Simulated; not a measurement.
# How the band gap of SnS (Pnma, No. 62) moves with the method

The reference, 1.08 eV (measured, temperature not stated, no zero-point or thermal correction, compiled measured gap; kind and temperature not stated; as tabulated in Kothakonda et al. (2022), arXiv:2208.02841), is not set against levels without spin–orbit coupling.

```tsv
level (code)	value (eV)	cell (Å³/atom)
PBE	1.08	25.66
PBEsol	0.56	23.40
PBE-D3(BJ)	0.76	23.76
PBE-D4	0.76	23.76
HSE06	1.34	25.30
PBE0	1.95	25.42
```

Computed values are for a static lattice. Levels without +SOC have no spin–orbit coupling; where heavier elements are present it shifts gaps, mostly down, and can invert bands.  PBE, PBE-D3(BJ), PBE-D4: the gap is read on the k mesh or supercell of the run alone and can be too large. PBE, PBEsol, HSE06, PBE0: the cell comes from a level without a dispersion term, which matters for the spacing of layers, chains or molecules. PBE, PBEsol, PBE-D3(BJ), PBE-D4, HSE06, PBE0: the relaxation could not lower the start's symmetry, so the cell can be a saddle point above a distorted one. PBE-D4: a distance lies near a switch of the dispersion term, which can move the cell. Each level is taken at its own relaxed cell, except PBE-D4, which stands at the PBE-D3(BJ) cell: its forces and stress there were already small, so the cell did not move. The equal cells and gaps of these two rows are therefore no independent agreement. Cutoffs and k meshes differ between the levels. The program's density-functional and Hartree–Fock values are scalar-relativistic unless marked +SOC, with PAW data made under PBE.

The program is an electronic-structure code.
